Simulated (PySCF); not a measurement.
## How well do the runs reproduce experiment for 1,3,5-trioxane?

**Experimental background.**

NIST CCCBDB Release 22 (SRD 101), experimental dipoles lists, for the gas: dipole moment (microwave Stark effect) 2.08 D.

From NIST CCCBDB Release 22 (SRD 101), experimental polarizabilities, for the gas: mean polarisability 7.02 Å³.

How close the calculation comes is told at the end.

1,3,5-trioxane, C3H6O3.
SMILES with atom numbers: `[CH2:1]1[O:2][CH2:3][O:4][CH2:5][O:6]1` (hydrogens: H7, H8 on C1; H9, H10 on C3; H11, H12 on C5)

Structure used (PBE0-D3(BJ)/def2-TZVP), in Å, numbered top down from 1:
```xyz
12
C3H6O3 angstrom
C      1.307    0.082   -0.144
O      0.748    0.736    0.958
C     -0.634    0.850    0.782
O     -1.232   -0.402    0.601
C     -0.650   -1.042   -0.497
O      0.733   -1.179   -0.336
H      2.367   -0.061    0.055
H      1.160    0.696   -1.051
H     -0.843    1.488   -0.096
H     -1.050    1.291    1.686
H     -0.858   -0.464   -1.415
H     -1.077   -2.041   -0.566
```

The PySCF runs (gas phase, on this PBE0-D3(BJ)/def2-TZVP geometry; no spin–orbit coupling):

| level | job | basis functions |
| --- | --- | --- |
| PBE0-D3(BJ)/def2-TZVP, grid level 2 | geometry optimisation from a GFN2-xTB start shaken at random | 222 |
| PBE0/pcSseg-2 | shieldings, ring-centre shieldings, charges and field gradients | 300 |
| CAM-B3LYP/aug-cc-pVTZ | 10 singlets by full TDDFT, 4 Tamm–Dancoff triplets, polarisability | 414 |
| PBE0/aug-cc-pVTZ | 10 singlets by full TDDFT, 4 Tamm–Dancoff triplets, polarisability, dynamic polarisability | 414 |
| wB97X-D/aug-cc-pVTZ | 10 singlets by full TDDFT, 4 Tamm–Dancoff triplets, polarisability, ΔSCF ions | 414 |

**Comparison with experiment**

**Dipole moment.** Measured: 2.08 D (NIST CCCBDB Release 22 (SRD 101), experimental dipoles).

```tsv
level	computed (D)	computed − measured (D)	% (from the printed values)
PBE0-D3(BJ)/def2-TZVP	1.92	-0.16	-8
PBE0/pcSseg-2	1.98	-0.10	-5
CAM-B3LYP/aug-cc-pVTZ	2.09	+0.01	0
PBE0/aug-cc-pVTZ	1.96	-0.12	-6
wB97X-D/aug-cc-pVTZ	2.01	-0.07	-3
```

Closest is CAM-B3LYP/aug-cc-pVTZ (+0.01 D), furthest PBE0-D3(BJ)/def2-TZVP (-0.16 D); one molecule doesn't rank methods. The computed dipoles belong to one fixed geometry; measured ones are averaged over vibrations unless marked μe. Magnitudes are compared, not signs.

**Mean polarisability.** Measured: 7.02 Å³ (NIST CCCBDB Release 22 (SRD 101), experimental polarizabilities).

```tsv
level	computed (Å³)	computed − measured (Å³)	% (from the printed values)
CAM-B3LYP/aug-cc-pVTZ	7.11	+0.09	+1
PBE0/aug-cc-pVTZ	7.16	+0.14	+2
wB97X-D/aug-cc-pVTZ	7.11	+0.09	+1
```

All 3 levels lie above the measurement. The computed values are static and purely electronic, with core orbitals frozen in the response (1 au = 0.148185 Å³). The table of measured values doesn't say here whether a value is static or optical, or holds a vibrational part.

The geometry is computed, not the measured one. Where a level misses, the cause wasn't examined.

Wall time of the runs with 12 atoms in the input: PBE0/pcSseg-2 NMR shielding, 13 s; TDDFT PBE0/aug-cc-pVTZ, 28 s; TDDFT CAM-B3LYP/aug-cc-pVTZ, 31 s; PBE0-D3(BJ)/def2-TZVP geometry optimisation, 34 s; TDDFT wB97X-D/aug-cc-pVTZ, 2.3 min. They ran on 2 threads of AMD EPYC 9R45. Each time covers all that its run computed. The hosts were shared with other jobs.
